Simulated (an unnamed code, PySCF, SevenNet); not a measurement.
**Zinc-blende GaP, equilibrium lattice constant a**

Reference value: 5.439 Å (measured, static lattice: zero-point anharmonic expansion removed; as tabulated in Mejia-Rodriguez and Trickey (2018), arXiv:1807.09216).

```json
[
 {"level (code)": "SevenNet-l3i5", "value (Å)": "5.505", "error (%)": "+1.21"},
 {"level (code)": "LDA (unnamed code)", "value (Å)": "5.391", "error (%)": "-0.88"},
 {"level (code)": "PBE (unnamed code)", "value (Å)": "5.506", "error (%)": "+1.23"},
 {"level (code)": "PBE-D3(BJ) (unnamed code)", "value (Å)": "5.446", "error (%)": "+0.13"},
 {"level (code)": "PBE0 (unnamed code)", "value (Å)": "5.460", "error (%)": "+0.39"},
 {"level (code)": "Hartree–Fock (unnamed code)", "value (Å)": "5.548", "error (%)": "+2.00"},
 {"level (code)": "MP2 (PySCF)", "value (Å)": "5.493 ± 0.02", "error (%)": "+0.99"}
]
```

Closest of the ranked levels: PBE-D3(BJ) (+0.13 %). Farthest off among them: Hartree–Fock (+2.00 %). Within 0.5 %: PBE-D3(BJ), PBE0.

A ± on a computed value is a rough bar: the spread of its extrapolation, a floor set from checks against published values, or a statistical error. The MP2 value leaves the Ga 3d shell out of the correlation, and its bar doesn't cover the error from that or from the pseudopotentials, so its miss isn't MP2's alone. Cutoffs and k meshes differ between the levels. The unnamed code's density-functional and Hartree–Fock values are scalar-relativistic unless marked +SOC, with PAW data made under PBE.

Machine-learned potentials (SevenNet-l3i5) are trained on DFT data: a solid inside that data is no test of them.

Differences are worked out from the printed values.

The unnamed code is a program for electronic structure.
